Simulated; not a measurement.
hcp Zn, relaxed (plane waves) with several semilocal functionals. Each gives its own volume and its own bulk modulus:

| level | V0 (Å³/atom) | bulk modulus B0 (GPa) | ln V0 | ln B0 |
|---|---|---|---|---|
| LDA | 13.623 | 92.40 | 2.6118 | 4.5261 |
| r²SCAN | 14.469 | 75.64 | 2.6720 | 4.3260 |
| PBE | 15.242 | 62.49 | 2.7241 | 4.1350 |

Fit a straight line to ln B0 against ln V0. What does it predict for PBEsol, whose volume is 14.223 Å³/atom?

With x = ln V0 and y = ln B0: means 2.66930 and 4.32903; Σ(Δx Δy) = -0.02197, Σ(Δx²) = 0.006317, so the slope is -3.48. At x = 2.6549 the line gives y = 4.32903 + (-3.48) × (2.6549 − 2.66930) = 4.3791, or 79.77 GPa. The run with PBEsol gives 81.76 GPa from a fit of its energies, +2.5 % from the line. A fit of the pressures at the same volumes gives 80.06 GPa, so this departure is about as large as the uncertainty of the fit. The rows used scatter about it by up to 0.6 %, while the largest value lies 48 % above the smallest.

Measured: 69.7 GPa (measured, zero-point energy and finite temperature contributions removed, our sources range from 64.7 to 69.7; as tabulated in doi:10.1021/acs.jctc.3c00612).

The program's density-functional and Hartree–Fock values are scalar-relativistic unless marked +SOC, with PAW data made under PBE.

The program is a code for electronic structure.
